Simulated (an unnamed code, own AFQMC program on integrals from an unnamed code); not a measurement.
# C₂H₃O (doublet): AFQMC on the coupled-cluster ladder as a free ligand, def2-SVP, part 2 of 2

unnamed code, Gaussian basis, and an in-house AFQMC program on its integrals; all values are calculated; def2-SVP, frozen cores.

### 9 CCSDT(Q) on UHF

The input, in.yaml:

```yaml
crystal:
  periodic: [false, false, false]
  atoms:
    - {symbol: C, position_ang: [-2.110667, -2.078310, 1.552024]}
    - {symbol: C, position_ang: [-1.270436, -1.352435, 0.653677]}
    - {symbol: O, position_ang: [-0.640397, -0.353296, 0.982142]}
    - {symbol: H, position_ang: [-2.659160, -2.966144, 1.227319]}
    - {symbol: H, position_ang: [-2.202388, -1.733157, 2.585593]}
    - {symbol: H, position_ang: [-1.208250, -1.742858, -0.391156]}
basis:
  gaussian: {orbitals: def2-SVP}
magnetization: {spin_polarized: true, initial_magnetization: 1}
correlation: {method: ccsdt_q, electrons: outside_noble_gas}
```

Started as:

```console
$ dft run in.yaml --threads 1 --pin off --events-out ev --progress --plain --max-ram 24576MiB --backend cuda --devices 0, --max-vram 18GiB
```

Output (excerpt; [...] marks lines left out):

```text
Functional definition: HF
  name "HF"
  cite "Fock, Z. Phys. 61, 126 (1930) doi:10.1007/BF01340294"
  parent pbe
[...]
1066 factors; integrals over basis functions are off by at most 1.5e-7 eV
[...]
mean field -4141.12550729 eV, -152.1835554373 hartree, gradient 2.3e-6 eV, S^2 0.925520; 3 other end points of the search recorded, 0 dependent functions left out
determinant -4141.12550729 eV, -152.1835554373 hartree, with singles and doubles -4153.22256006 eV, -152.6281139267 hartree
determinant -4139.63962590 eV, -152.1289503034 hartree, with singles and doubles -4151.76780592 eV, -152.5746526984 hartree
determinant -4139.62878496 eV, -152.1285519061 hartree, with singles and doubles -4151.78287956 eV, -152.5752066443 hartree
3 core orbitals not correlated: weight in the atoms' cores, before any rotation towards them, 1.000 or more for the frozen orbitals, at most 0.000 for the correlated occupied ones
reference -4141.12550729 eV, -152.1835554373 hartree; 9, 8 occupied and 45, 46 virtual orbitals, 1066 factors
second order -10.99258299 eV of doubles, -0.00000000 eV of singles
cycle   1  -11.49491494 eV  change   -5.0e-1 eV  update   1.0e-1
[...]
cycle  20  -12.49945866 eV  change   -8.6e-7 eV  update   6.8e-7
perturbative correction -0.03405090 eV, -0.0012513474 hartree
Total energy: -4153.65901685 eV, -152.6441534179 hartree
```

It took 17 s on 1 × H100 (card shared with other runs) with 1 thread, shared host.

From the report: ⟨S²⟩ of the determinant 0.926 (pure doublet: 0.75); correlation -12.5335 eV; T1 0.034; largest double amplitude 0.09.

### 10 Phaseless AFQMC, CISD trial on UHF

It reads the integrals that the CCSD(T) run on this determinant wrote.

Started as:

```console
$ afqmc ham --method phaseless --trial cisd --walkers 4000 --populations 20 --least-time 60 --time-step 0.005 --steps-per-block 50 --equilibration-blocks 28 --max-blocks 4000 --target-error 0.00014 --factor-cut 1e-05 --start spin_pure --seed 6253 --release-times 0.24,0.5,1 --release-step 0.02 --release-every 4 --taylor-order 6
```

Output:

```text
orbitals 54  electrons 9 8  factors 442 of 576
reference energy -152.18355295 Eh
CCSD correlation -0.44473789 Eh in 15 cycles, weight of the determinant in the CISD state 0.8308
energy of the start -152.609529 Eh
 block  time / (1/Eh)  mean weight  energy / Eh
     1     0.250  1.0001  -152.614236
     2     0.500  0.9998  -152.625635
     3     0.750  0.9999  -152.631747
     4     1.000  1.0002  -152.635293
     5     1.250  1.0004  -152.638498
     6     1.500  1.0001  -152.639262
     7     1.750  0.9998  -152.640816
     8     2.000  0.9997  -152.641503
     9     2.250  1.0004  -152.642415
    10     2.500  0.9998  -152.642139
    11     2.750  0.9997  -152.642745
    16     4.000  1.0000  -152.642717
    21     5.250  1.0003  -152.643999
    26     6.500  0.9999  -152.645209
    31     7.750  1.0000  -152.644696
    36     9.000  1.0002  -152.643619
    41    10.250  1.0001  -152.642226
    46    11.500  1.0000  -152.646486
    51    12.750  0.9995  -152.648271
    56    14.000  1.0001  -152.644494
    61    15.250  0.9999  -152.642260
    66    16.500  0.9996  -152.644687
    71    17.750  1.0000  -152.642967
    76    19.000  1.0002  -152.642248
    81    20.250  1.0002  -152.643337
    86    21.500  0.9999  -152.643209
    91    22.750  0.9998  -152.641885
    96    24.000  1.0002  -152.642589
   101    25.250  0.9998  -152.645329
   106    26.500  0.9998  -152.643331
   111    27.750  0.9999  -152.644263
   116    29.000  1.0001  -152.643611
   121    30.250  0.9995  -152.644562
   126    31.500  0.9996  -152.644416
   131    32.750  1.0000  -152.643351
   136    34.000  1.0001  -152.641583
   141    35.250  0.9999  -152.642523
   146    36.500  1.0001  -152.643136
   151    37.750  0.9995  -152.643471
   156    39.000  0.9998  -152.643786
   161    40.250  0.9998  -152.641323
   166    41.500  0.9999  -152.642614
   171    42.750  1.0001  -152.643146
   176    44.000  0.9995  -152.643435
   181    45.250  1.0000  -152.644578
   186    46.500  1.0000  -152.641728
   191    47.750  1.0000  -152.644880
   196    49.000  1.0001  -152.643357
   201    50.250  1.0002  -152.643422
   206    51.500  0.9999  -152.643003
   211    52.750  0.9998  -152.642578
   216    54.000  1.0002  -152.644416
   221    55.250  1.0001  -152.643143
   226    56.500  1.0001  -152.642676
error from the spread of 20 populations
released: time / (1/Eh)  energy / Eh  error  mean overlap
  0.24  -152.643584  0.000122  1.0012
  0.50  -152.643731  0.000112  1.0005
  1.00  -152.643809  0.000170  0.9995
energy -152.643390 +/- 0.000128 Eh
```

Energy -4153.6383 ± 0.0035 eV. Caveats: constraint bias not in the error.

### 11 Phaseless AFQMC, single-determinant trial on UHF

It reads the integrals that the CCSD(T) run on this determinant wrote.

Started as:

```console
$ afqmc ham --method phaseless --trial hf --walkers 4000 --populations 20 --least-time 40 --time-step 0.005 --steps-per-block 20 --equilibration-blocks 112 --max-blocks 4000 --target-error 0.00072 --factor-cut 1e-05 --start spin_pure --seed 7772 --taylor-order 6
```

Output:

```text
orbitals 54  electrons 9 8  factors 442 of 576
reference energy -152.18355295 Eh
CCSD correlation -0.44473789 Eh in 15 cycles, weight of the determinant in the CISD state 0.8308
energy of the start -152.188890 Eh
 block  time / (1/Eh)  mean weight  energy / Eh
     1     0.100  1.0018  -152.319438
     2     0.200  1.0033  -152.407408
     3     0.300  1.0035  -152.465088
     4     0.400  1.0035  -152.505956
     5     0.500  1.0025  -152.539998
     6     0.600  1.0022  -152.560877
     7     0.700  1.0019  -152.578627
     8     0.800  1.0008  -152.586836
     9     0.900  1.0010  -152.589886
    10     1.000  1.0005  -152.602066
    12     1.200  1.0007  -152.624655
    23     2.300  0.9997  -152.646928
    34     3.400  1.0000  -152.639369
    45     4.500  0.9996  -152.645163
    56     5.600  0.9997  -152.652253
    67     6.700  1.0003  -152.654020
    78     7.800  0.9999  -152.634622
    89     8.900  1.0002  -152.639067
   100    10.000  1.0003  -152.645916
   111    11.100  1.0002  -152.639088
   122    12.200  1.0002  -152.643915
   133    13.300  0.9994  -152.637310
   144    14.400  1.0006  -152.642615
   155    15.500  1.0006  -152.639329
   166    16.600  1.0006  -152.638739
   177    17.700  1.0003  -152.650850
   188    18.800  0.9996  -152.643895
   199    19.900  0.9999  -152.635999
   210    21.000  1.0001  -152.638617
   221    22.100  0.9997  -152.641827
   232    23.200  1.0000  -152.644029
   243    24.300  0.9999  -152.640981
   254    25.400  0.9995  -152.638980
   265    26.500  1.0008  -152.643493
   276    27.600  1.0002  -152.645356
   287    28.700  1.0002  -152.642588
   298    29.800  0.9996  -152.637577
   309    30.900  1.0006  -152.637171
   320    32.000  1.0000  -152.647990
   331    33.100  0.9998  -152.634061
   342    34.200  0.9998  -152.647015
   353    35.300  1.0000  -152.647471
   364    36.400  1.0001  -152.648611
   375    37.500  1.0000  -152.646563
   386    38.600  1.0011  -152.656479
   397    39.700  1.0000  -152.645474
   408    40.800  1.0007  -152.647097
   419    41.900  1.0004  -152.640579
   430    43.000  1.0001  -152.629847
   441    44.100  1.0002  -152.632407
   452    45.200  0.9999  -152.640873
   463    46.300  1.0003  -152.647690
error from the spread of 20 populations
energy -152.642143 +/- 0.000695 Eh
```

Energy -4153.6043 ± 0.0189 eV. Caveats: constraint bias not in the error.

### 12 Free-projection AFQMC, CISD trial on UHF

It reads the integrals that the CCSD(T) run on this determinant wrote.

Started as:

```console
$ afqmc ham --method free --trial cisd --walkers 4000 --time-step 0.03 --max-blocks 4000 --target-error 0.00029 --factor-cut 1e-05 --seed 9894 --times 0,0.21,0.42,0.81,1.2,1.8,2.4,3 --taylor-order 8
```

Output:

```text
orbitals 54  electrons 9 8  factors 442 of 576
reference energy -152.18355295 Eh
CCSD correlation -0.44473789 Eh in 15 cycles, weight of the determinant in the CISD state 0.8308
repeat  energy at the last time / Eh  error
    10  -152.644850  0.000731
    20  -152.644148  0.000463
    30  -152.643888  0.000396
time / (1/Eh)  energy / Eh  error  mean overlap
  0.00  -152.628353  0.000093  1.2036
  0.21  -152.636875  0.000097  1.2022
  0.42  -152.640223  0.000117  1.2021
  0.81  -152.642441  0.000145  1.2047
  1.20  -152.643591  0.000143  1.2061
  1.80  -152.643803  0.000227  1.2142
  2.40  -152.643491  0.000344  1.2311
  3.00  -152.643888  0.000396  1.2418
energy -152.643888 +/- 0.000396 Eh
```

Energy -4153.6518 ± 0.0108 eV. Caveats: remainder of the start not in the error; start is not spin pure.

### 13 AFQMC on the ladder

On the UHF determinant, counted from CCSDT(Q) (a yardstick, not exact):

```tsv
level	energy (eV)	from CCSDT(Q) (kcal/mol)	statistical error (kcal/mol)
HF	-4141.1254	+289.03	
MP2	-4152.1180	+35.54	
CCSD	-4153.2274	+9.95	
CCSD(T)	-4153.5886	+1.62	
CCSDT(Q)	-4153.6590	0.00	
Phaseless AFQMC, CISD trial, step 0.005, 4000 walkers	-4153.6383	+0.48	0.08
Phaseless AFQMC, single-determinant trial, step 0.005, 4000 walkers	-4153.6043	+1.26	0.44
Free-projection AFQMC, CISD trial, step 0.03, 4000 walkers	-4153.6518	+0.17	0.25
```

The functionals' totals stand on their own zeros and serve differences with other points: PBE -4159.892 eV; r2SCAN -4162.540 eV; PBE0 -4160.092 eV; B3LYP -4164.924 eV; wB97M-V -4163.016 eV; B2PLYP -4160.614 eV.

### 14 Outcome

What follows sums up all 2 parts.

| quantity | value |
| --- | --- |
| CCSD(T) on UHF from CCSDT(Q) | +1.62 kcal/mol |
| Phaseless AFQMC, CISD trial on UHF from CCSDT(Q) | +0.48 ± 0.08 kcal/mol |
| Phaseless AFQMC, single-determinant trial on UHF from CCSDT(Q) | +1.26 ± 0.44 kcal/mol |
| Free-projection AFQMC, CISD trial on UHF from CCSDT(Q) | +0.17 ± 0.25 kcal/mol |

In words: On UHF the phaseless walk with the CISD trial lies +0.48 kcal/mol from CCSDT(Q), 6 times its error bar. Free projection has no constraint; at the last time it gives +0.17 ± 0.25 kcal/mol, and from a start that isn't spin pure other spins can mix in. Error bars are statistical and leave out the constraint, the time step and what remains of the start.

Hardware used for the timed runs behind this: one NVIDIA H100 GPU (processor not recorded). Some GPUs were shared, and the unnamed code was a development build.
